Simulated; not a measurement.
# H2F (doublet): the correlation ladder at distance H1–H2 along a hydrogen transfer = 0.928 Å, cc-pVDZ, part 2 of 2

Gaussian basis; cc-pVDZ, core rule «outside noble gas», up to 1 orbitals frozen. Earlier steps stand in the parts before.

## Step 11: CASSCF and MRCISD+Q, 3 electrons in 3 orbitals

File in.yaml:

```yaml
crystal:
  periodic: [false, false, false]
  atoms:
    - {symbol: H, position_ang: [0.000000, 0.000000, -0.943000]}
    - {symbol: H, position_ang: [0.000000, 0.000000, -0.015000]}
    - {symbol: F, position_ang: [0.000000, 0.000000, 0.958000]}
basis:
  gaussian: {orbitals: cc-pVDZ}
magnetization: {spin_polarized: false, initial_magnetization: 1}
correlation: {method: fic_mrcisd_q, electrons: outside_noble_gas, active_space: {window: {electrons: 3, orbitals: 3}}}
```

Run with:

```console
$ dft run in.yaml --threads 1 --pin off --events-out ev --progress --plain --max-ram 5632MiB --backend cpu
```

The program printed:

```text
Functional definition: HF
  name "HF"
  cite "Fock, Z. Phys. 61, 126 (1930) doi:10.1007/BF01340294"
  parent pbe
  exchange = exact_x
  correlation = 0
215 factors; integrals over basis functions are off by at most 1.6e-3 eV
mean field evaluation 1: about -2732.7887 eV, gradient 2.2e1 eV
mean field evaluation 2: about -2732.7892 eV, gradient 2.2e1 eV
mean field evaluation 4: about -2734.0190 eV, gradient 1.8e0 eV
mean field evaluation 8: about -2734.0588 eV, gradient 5.2e-2 eV
mean field -2734.05887133 eV, -100.4748103096 hartree, gradient 2.6e-6 eV, S^2 0.750000; 0 other end points of the search recorded, 0 dependent functions left out
reference -2734.05887133 eV, -100.4748103096 hartree; 6, 5 occupied and 18, 19 virtual orbitals, 215 factors
state -2734.78990600 eV, -100.5016753384 hartree
contracted CI cycle   1: correlation 0.00000000 eV, 0.0000000000 hartree, residual 2.88e1 eV
contracted CI cycle   2: correlation -4.99065623 eV, -0.1834032337 hartree, residual 4.12e0 eV
contracted CI cycle   3: correlation -5.12293914 eV, -0.1882645408 hartree, residual 8.82e-1 eV
contracted CI cycle   4: correlation -5.12971876 eV, -0.1885136873 hartree, residual 1.90e-1 eV
contracted CI cycle   5: correlation -5.13006430 eV, -0.1885263859 hartree, residual 5.97e-2 eV
contracted CI cycle   6: correlation -5.13010129 eV, -0.1885277452 hartree, residual 1.95e-2 eV
contracted CI cycle   7: correlation -5.13010489 eV, -0.1885278775 hartree, residual 5.68e-3 eV
contracted CI cycle   8: correlation -5.13010521 eV, -0.1885278890 hartree, residual 1.60e-3 eV
contracted CI cycle   9: correlation -5.13010523 eV, -0.1885278900 hartree, residual 4.94e-4 eV
state -2734.78990600 eV, -100.5016753384 hartree; corrected -2740.11498135 eV, -100.6973682480 hartree
Total energy: -2740.11498135 eV, -100.6973682480 hartree
```

Run time: 0.27 s. Hardware: 1 thread of AMD EPYC 7R13, shared host.

From the report: 9 determinants; active occupations 1.98, 1.00, 0.02.

## Step 12: CASSCF and NEVPT2, 3 electrons in 3 orbitals

Edit in.yaml of step 11 so:

```diff
@@ -9,2 +9,2 @@
 magnetization: {spin_polarized: false, initial_magnetization: 1}
-correlation: {method: fic_mrcisd_q, electrons: outside_noble_gas, active_space: {window: {electrons: 3, orbitals: 3}}}
+correlation: {method: sc_nevpt2, electrons: outside_noble_gas, active_space: {window: {electrons: 3, orbitals: 3}}}
```

The command is unchanged.

The program printed:

```text
Functional definition: HF
  name "HF"
  cite "Fock, Z. Phys. 61, 126 (1930) doi:10.1007/BF01340294"
  parent pbe
  exchange = exact_x
  correlation = 0
215 factors; integrals over basis functions are off by at most 1.6e-3 eV
mean field evaluation 1: about -2732.7887 eV, gradient 2.2e1 eV
mean field evaluation 2: about -2732.7892 eV, gradient 2.2e1 eV
mean field evaluation 4: about -2734.0190 eV, gradient 1.8e0 eV
mean field evaluation 8: about -2734.0588 eV, gradient 5.2e-2 eV
mean field -2734.05887133 eV, -100.4748103096 hartree, gradient 2.6e-6 eV, S^2 0.750000; 0 other end points of the search recorded, 0 dependent functions left out
reference -2734.05887133 eV, -100.4748103096 hartree; 6, 5 occupied and 18, 19 virtual orbitals, 215 factors
state -2734.78990600 eV, -100.5016753384 hartree
state -2734.78990600 eV, -100.5016753384 hartree; corrected -2739.92980179 eV, -100.6905630247 hartree
Total energy: -2739.92980179 eV, -100.6905630247 hartree
```

It took 0.15 s on 1 thread of AMD EPYC 7R13, shared host.

From the report: 9 determinants; active occupations 1.98, 1.00, 0.02.

## Step 13: CASSCF and MRCISD+Q, 9 electrons in 6 orbitals

Edit in.yaml of step 12 so:

```diff
@@ -9,2 +9,2 @@
 magnetization: {spin_polarized: false, initial_magnetization: 1}
-correlation: {method: sc_nevpt2, electrons: outside_noble_gas, active_space: {window: {electrons: 3, orbitals: 3}}}
+correlation: {method: fic_mrcisd_q, electrons: outside_noble_gas, active_space: {window: {electrons: 9, orbitals: 6}, shells: [{species: F, l: s, shell: 2}, {species: F, l: p, shell: 2}, {species: H, l: s, shell: 1}]}}
```

The command is unchanged.

The program printed:

```text
Functional definition: HF
  name "HF"
  cite "Fock, Z. Phys. 61, 126 (1930) doi:10.1007/BF01340294"
  parent pbe
  exchange = exact_x
  correlation = 0
352 factors; integrals over basis functions are off by at most 2.1e-7 eV
mean field evaluation 1: about -2732.7887 eV, gradient 2.2e1 eV
mean field evaluation 2: about -2732.7892 eV, gradient 2.2e1 eV
mean field evaluation 4: about -2734.0190 eV, gradient 1.8e0 eV
mean field evaluation 8: about -2734.0589 eV, gradient 5.2e-2 eV
mean field -2734.05888465 eV, -100.4748107992 hartree, gradient 2.6e-6 eV, S^2 0.750000; 0 other end points of the search recorded, 0 dependent functions left out
reference -2734.05888465 eV, -100.4748107992 hartree; 6, 5 occupied and 18, 19 virtual orbitals, 352 factors
state -2734.83774060 eV, -100.5034332275 hartree
contracted CI cycle   1: correlation 0.00000000 eV, 0.0000000000 hartree, residual 2.88e1 eV
contracted CI cycle   2: correlation -4.91094640 eV, -0.1804739514 hartree, residual 4.74e0 eV
contracted CI cycle   3: correlation -5.08230203 eV, -0.1867711548 hartree, residual 1.03e0 eV
contracted CI cycle   4: correlation -5.09182828 eV, -0.1871212379 hartree, residual 2.45e-1 eV
contracted CI cycle   5: correlation -5.09230544 eV, -0.1871387732 hartree, residual 5.25e-2 eV
contracted CI cycle   6: correlation -5.09232695 eV, -0.1871395639 hartree, residual 1.14e-2 eV
contracted CI cycle   7: correlation -5.09232794 eV, -0.1871396001 hartree, residual 2.07e-3 eV
contracted CI cycle   8: correlation -5.09232797 eV, -0.1871396012 hartree, residual 3.64e-4 eV
state -2734.83774060 eV, -100.5034332275 hartree; corrected -2740.12088555 eV, -100.6975852232 hartree
Total energy: -2740.12088555 eV, -100.6975852232 hartree
Checks for a lower state left out: starts, orbital_swaps
```

It took 0.52 s on 1 thread of AMD EPYC 7R13, shared host.

From the report: 32 determinants; active occupations 2.00, 2.00, 2.00, 1.98, 1.00, 0.02.

## Step 14: CASSCF and MRCISD+Q(relaxed), 9 electrons in 6 orbitals

File in.yaml:

```yaml
crystal:
  periodic: [false, false, false]
  atoms:
    - {symbol: H, position_ang: [0.000000, 0.000000, -0.943000]}
    - {symbol: H, position_ang: [0.000000, 0.000000, -0.015000]}
    - {symbol: F, position_ang: [0.000000, 0.000000, 0.958000]}
basis:
  gaussian: {orbitals: cc-pVDZ}
magnetization: {spin_polarized: false, initial_magnetization: 1}
correlation: {method: fic_mrcisd_q_relaxed, electrons: outside_noble_gas, active_space: {window: {electrons: 9, orbitals: 6}, shells: [{species: F, l: s, shell: 2}, {species: F, l: p, shell: 2}, {species: H, l: s, shell: 1}]}}
```

Same command.

The program printed:

```text
Functional definition: HF
  name "HF"
  cite "Fock, Z. Phys. 61, 126 (1930) doi:10.1007/BF01340294"
  parent pbe
  exchange = exact_x
  correlation = 0
352 factors; integrals over basis functions are off by at most 2.1e-7 eV
mean field evaluation 1: about -2732.7887 eV, gradient 2.2e1 eV
mean field evaluation 2: about -2732.7892 eV, gradient 2.2e1 eV
mean field evaluation 4: about -2734.0190 eV, gradient 1.8e0 eV
mean field evaluation 8: about -2734.0589 eV, gradient 5.2e-2 eV
mean field -2734.05888465 eV, -100.4748107992 hartree, gradient 2.6e-6 eV, S^2 0.750000; 0 other end points of the search recorded, 0 dependent functions left out
reference -2734.05888465 eV, -100.4748107992 hartree; 6, 5 occupied and 18, 19 virtual orbitals, 352 factors
state -2734.83774060 eV, -100.5034332275 hartree
contracted CI cycle   1: correlation 0.00000000 eV, 0.0000000000 hartree, residual 2.88e1 eV
contracted CI cycle   2: correlation -4.91094640 eV, -0.1804739514 hartree, residual 4.98e0 eV
contracted CI cycle   3: correlation -5.09446391 eV, -0.1872180955 hartree, residual 1.46e0 eV
contracted CI cycle   4: correlation -5.11374055 eV, -0.1879264989 hartree, residual 4.53e-1 eV
contracted CI cycle   5: correlation -5.11551929 eV, -0.1879918663 hartree, residual 1.50e-1 eV
contracted CI cycle   6: correlation -5.11571148 eV, -0.1879989294 hartree, residual 4.70e-2 eV
contracted CI cycle   7: correlation -5.11573491 eV, -0.1879997906 hartree, residual 1.52e-2 eV
contracted CI cycle   8: correlation -5.11573794 eV, -0.1879999017 hartree, residual 7.13e-3 eV
contracted CI cycle   9: correlation -5.11573844 eV, -0.1879999200 hartree, residual 2.13e-3 eV
contracted CI cycle  10: correlation -5.11573847 eV, -0.1879999214 hartree, residual 6.98e-4 eV
state -2734.83774060 eV, -100.5034332275 hartree; corrected -2740.14763430 eV, -100.6985682216 hartree
Total energy: -2740.14763430 eV, -100.6985682216 hartree
Checks for a lower state left out: starts, orbital_swaps
```

Run time: 0.55 s. Hardware: 1 thread of AMD EPYC 7R13, shared host.

From the report: 32 determinants; active occupations 2.00, 2.00, 2.00, 1.98, 1.00, 0.02.

## Step 15: CASSCF and NEVPT2, 9 electrons in 6 orbitals

File in.yaml:

```yaml
crystal:
  periodic: [false, false, false]
  atoms:
    - {symbol: H, position_ang: [0.000000, 0.000000, -0.943000]}
    - {symbol: H, position_ang: [0.000000, 0.000000, -0.015000]}
    - {symbol: F, position_ang: [0.000000, 0.000000, 0.958000]}
basis:
  gaussian: {orbitals: cc-pVDZ}
magnetization: {spin_polarized: false, initial_magnetization: 1}
correlation: {method: sc_nevpt2, electrons: outside_noble_gas, active_space: {window: {electrons: 9, orbitals: 6}, shells: [{species: F, l: s, shell: 2}, {species: F, l: p, shell: 2}, {species: H, l: s, shell: 1}]}}
```

Same command.

The program printed:

```text
Functional definition: HF
  name "HF"
  cite "Fock, Z. Phys. 61, 126 (1930) doi:10.1007/BF01340294"
  parent pbe
  exchange = exact_x
  correlation = 0
352 factors; integrals over basis functions are off by at most 2.1e-7 eV
mean field evaluation 1: about -2732.7887 eV, gradient 2.2e1 eV
mean field evaluation 2: about -2732.7892 eV, gradient 2.2e1 eV
mean field evaluation 4: about -2734.0190 eV, gradient 1.8e0 eV
mean field evaluation 8: about -2734.0589 eV, gradient 5.2e-2 eV
mean field -2734.05888465 eV, -100.4748107992 hartree, gradient 2.6e-6 eV, S^2 0.750000; 0 other end points of the search recorded, 0 dependent functions left out
reference -2734.05888465 eV, -100.4748107992 hartree; 6, 5 occupied and 18, 19 virtual orbitals, 352 factors
state -2734.83774060 eV, -100.5034332275 hartree
state -2734.83774060 eV, -100.5034332275 hartree; corrected -2739.50160538 eV, -100.6748270967 hartree
Total energy: -2739.50160538 eV, -100.6748270967 hartree
Checks for a lower state left out: starts, orbital_swaps
```

It took 0.15 s on 1 thread of AMD EPYC 7R13, shared host.

From the report: 32 determinants; active occupations 2.00, 2.00, 2.00, 1.98, 1.00, 0.02.

## Step 16: How many determinants matter

Natural occupations of the CASSCF valence state about the gap (report; correlated orbitals 1 to 6): 2.000, 2.000, 1.999, 1.977, 1.002, 0.022. The count of effectively unpaired electrons, Σ n²(2 − n)², is 1.00; a single determinant of this spin has 1.

## Step 17: All levels against the top one

The yardstick is UCCSDTQ, where the cluster series has nearly closed. Rows without a time come out of other runs: HF, MP2 and CCSD of CCSD(T), CCSDT of CCSDT(Q), CASSCF and MRCISD of the multireference runs. The times of RCCSD(T), UCCSD(T) include forces.

Differences are taken before rounding.

```tsv
method	energy from the lowest RHF (kJ/mol)	from UCCSDTQ (kJ/mol)	time
RHF	0.0	+588.5	
UHF	-12.5	+576.0	
RMP2	-562.4	+26.1	
UMP2	-560.5	+28.0	
CISD	-559.5	+29.0	0.52 s
RCCSD	-580.1	+8.5	
UCCSD	-580.5	+8.1	
RCCSD(T)	-586.9	+1.6	0.65 s
UCCSD(T)	-587.0	+1.5	0.57 s
BCCD(T)	-587.0	+1.5	0.52 s
RCCSDT	-587.4	+1.1	
UCCSDT	-587.4	+1.1	
RCCSDT(Q)	-588.6	0.0	4 s
UCCSDT(Q)	-588.6	-0.1	3.4 s
RCCSDTQ	-588.5	0.0	13 s (GPU)
UCCSDTQ	-588.5	0	10 s (GPU)
CASSCF pair	-70.5	+518.0	
NEVPT2 pair	-566.5	+22.1	0.15 s
MRCISD pair	-565.5	+23.0	
MRCISD+Q pair	-584.3	+4.2	0.27 s
CASSCF valence	-75.1	+513.4	
NEVPT2 valence	-525.1	+63.4	0.15 s
MRCISD valence	-566.5	+22.0	
MRCISD+Q valence	-584.9	+3.6	0.52 s
MRCISD+Q(relaxed) valence	-587.5	+1.1	0.55 s
```

Some runs used a GPU and others CPU threads alone; cost is compared among the CPU runs only.

Among the levels timed on like hardware, those that no quicker one beats, quickest first: NEVPT2 pair (0.15 s, +22.1 kJ/mol); MRCISD+Q pair (0.27 s, +4.2 kJ/mol); BCCD(T) (0.52 s, +1.5 kJ/mol); MRCISD+Q(relaxed) valence (0.55 s, +1.1 kJ/mol); UCCSDT(Q) (3.4 s, -0.1 kJ/mol); RCCSDT(Q) (4 s, 0.0 kJ/mol). Runs this short are mostly start-up, so their order is noise.

## Step 18: Outcome

What follows sums up all 2 parts.

```
                         quantity                                                                                                                    value
     UCCSDTQ below the RHF energy                                                                                                               -6.0997 eV
                RMP2 from UCCSDTQ                                                                                                             +26.1 kJ/mol
                UMP2 from UCCSDTQ                                                                                                             +28.0 kJ/mol
               RCCSD from UCCSDTQ                                                                                                              +8.5 kJ/mol
            RCCSD(T) from UCCSDTQ                                                                                                              +1.6 kJ/mol
            UCCSD(T) from UCCSDTQ                                                                                                              +1.5 kJ/mol
           RCCSDT(Q) from UCCSDTQ                                                                                                               0.0 kJ/mol
           UCCSDT(Q) from UCCSDTQ                                                                                                              -0.1 kJ/mol
         NEVPT2 pair from UCCSDTQ                                                                                                             +22.1 kJ/mol
       MRCISD+Q pair from UCCSDTQ                                                                                                              +4.2 kJ/mol
      NEVPT2 valence from UCCSDTQ                                                                                                             +63.4 kJ/mol
levels within 1 kcal/mol (43 meV)  RCCSD(T), UCCSD(T), BCCD(T), RCCSDT, UCCSDT, RCCSDT(Q), UCCSDT(Q), RCCSDTQ, MRCISD+Q valence, MRCISD+Q(relaxed) valence
                    T1 diagnostic                                                                                                                    0.021
   effectively unpaired electrons                                                                                                                     1.00
```

RCCSD(T) misses by +1.6 kJ/mol, 0.3 % of the correlation energy. One determinant dominates. Of the multireference levels listed MRCISD+Q(relaxed) valence comes nearest in total energy (+1.1 kJ/mol), which doesn't show that its space is the better one. These misses are within one basis, not against nature; the frozen cores of restricted and unrestricted runs differ, which can shift their rows.
